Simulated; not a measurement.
# HCN (SMILES C#N) at RPA@PBE/STO-3G

Aim: the vertical ionisation energy of HCN at RPA@PBE/STO-3G, from 2 runs. 

The results are computed with an electronic-structure code.

55 further runs of the same task are left out: 9 that didn't finish, 46 set aside as unsound or not needed.

**The experiment to reproduce.**

From NIST CCCBDB, for the gas: vertical ionisation energy 13.61 eV.

The results are compared with them further down.

## Step 1: The structure to begin with

The species is HCN (3 atoms), meant as a singlet with charge 0. SMILES: `C#N`. The shape is that of a PBE0-D4/def2-TZVP optimisation.

Bond lengths: C1–N2 1.146 Å, C1–H3 1.069 Å. Angles: N2–C1–H3 180.0°.

## Step 2: A single-point energy at RPA@PBE/STO-3G

Contents of input.yaml:

```yaml
crystal:
  periodic: [false, false, false]
  atoms:
    - symbol: C
      position_ang: [-0.005600, -0.024400, -0.005600]
    - symbol: N
      position_ang: [0.252000, 1.061000, 0.255200]
    - symbol: H
      position_ang: [-0.246400, -1.036600, -0.249500]
basis:
  gaussian: {orbitals: STO-3G}
total_charge: 0
hamiltonian: {xc: {name: PBE}}
correlation: {method: rpa, frozen_orbitals: {C: 1, H: 0, "N": 1}}
accuracy: high
```

The run is started by

```console
$ dft run input.yaml --threads 1 --pin off --max-ram 2610MiB --events-out events.jsonl --progress --plain --runs-dir runs
```

The log of the run:

```text
Warning: RAYON_NUM_THREADS=1 ignored (pool sized by the plan → 1); use --threads N
Functional definition: PBE
  name "PBE"
  parameter kappa = 0.804
  parameter beta = 0.06672455060314922
  exchange = pbe_x(kappa = kappa, mu = beta*pi^2/3)
  correlation = pbe_c(beta = beta)
168 factors; integrals over basis functions are off by at most 2.2e-8 eV
mean field evaluation 1: about -2504.6068 eV, gradient 2.4e1 eV
mean field evaluation 2: about -2504.5426 eV, gradient 2.4e1 eV
mean field evaluation 4: about -2505.9506 eV, gradient 2.1e0 eV
mean field evaluation 8: about -2505.9614 eV, gradient 1.5e-2 eV
mean field evaluation 16: about -2505.9614 eV, gradient 1.4e-8 eV
mean field -2505.96144690 eV, -92.0923845720 hartree, gradient 1.4e-8 eV, S^2 0.000000; 0 other end points of the search recorded, 0 dependent functions left out
2 core orbitals not correlated: weight in the atoms' cores, before any rotation towards them, 1.000 or more for the frozen orbitals, at most 0.000 for the correlated occupied ones
reference -2494.51492407 eV, -91.6717326165 hartree; 5, 5 occupied and 4, 4 virtual orbitals, 168 factors
Total energy: -2500.48551564 eV, -91.8911478097 hartree
```

It took 0.38 s on 1 thread of Intel Xeon Platinum 8488C (Sapphire Rapids), shared host.

## Step 3: The doublet cation at the same level

Contents of in.yaml:

```yaml
basis:
  gaussian:
    orbitals: STO-3G
crystal:
  periodic: [false, false, false]
  atoms:
    - symbol: C
      position_ang: [-0.005600, -0.024400, -0.005600]
    - symbol: "N"
      position_ang: [0.252000, 1.061000, 0.255200]
    - symbol: H
      position_ang: [-0.246400, -1.036600, -0.249500]
total_charge: 1
magnetization:
  spin_polarized: true
  initial_magnetization: 1
hamiltonian:
  xc: {name: PBE}
correlation:
  method: rpa
  frozen_orbitals: {C: 1, H: 0, "N": 1}
accuracy: high
```

The run is started by

```console
$ dft run in.yaml --threads 1 --pin off --max-ram 2610MiB --events-out events.jsonl --progress --plain --runs-dir runs
```

The log of the run, cut to the lines that bear on the results:

```text
Warning: RAYON_NUM_THREADS=1 ignored (pool sized by the plan → 1); use --threads N
[... 2 set-up lines as earlier in the session ...]
[...]
168 factors; integrals over basis functions are off by at most 2.2e-8 eV
[...]
mean field -2492.97956331 eV, -91.6153091495 hartree, gradient 6.1e-8 eV, S^2 0.766890; 9 other end points of the search recorded, 0 dependent functions left out
2 core orbitals not correlated: weight in the atoms' cores, before any rotation towards them, 1.000 or more for the frozen orbitals, at most 0.000 for the correlated occupied ones
reference -2483.12222789 eV, -91.2530587543 hartree; 5, 4 occupied and 4, 5 virtual orbitals, 168 factors
Total energy: -2488.92138638 eV, -91.4661738981 hartree
```

Run time: 1.7 s. Hardware: 1 thread of Intel Xeon Platinum 8488C (Sapphire Rapids), shared host; peak memory 0.12 GiB.

## Step 4: Results

At RPA@PBE/STO-3G, 2 core orbitals frozen:

```
                                          quantity         value
                         singlet HCN: total energy  -91.89115 Eh
     singlet HCN: RPA correlation energy (valence)    -219.4 mEh
                      doublet cation: total energy  -91.46617 Eh
  doublet cation: RPA correlation energy (valence)    -213.1 mEh
 doublet cation: ⟨S²⟩ of the reference determinant         0.767
vertical ionisation energy (to the doublet cation)     11.564 eV
```

**Reading.** Removing an electron at fixed nuclei costs 11.56 eV (267 kcal/mol). The measured vertical value is 13.61 eV (NIST CCCBDB): this level is 2.05 eV (15 %) too low. In a minimal basis such a difference can be off by several eV, whatever the method.
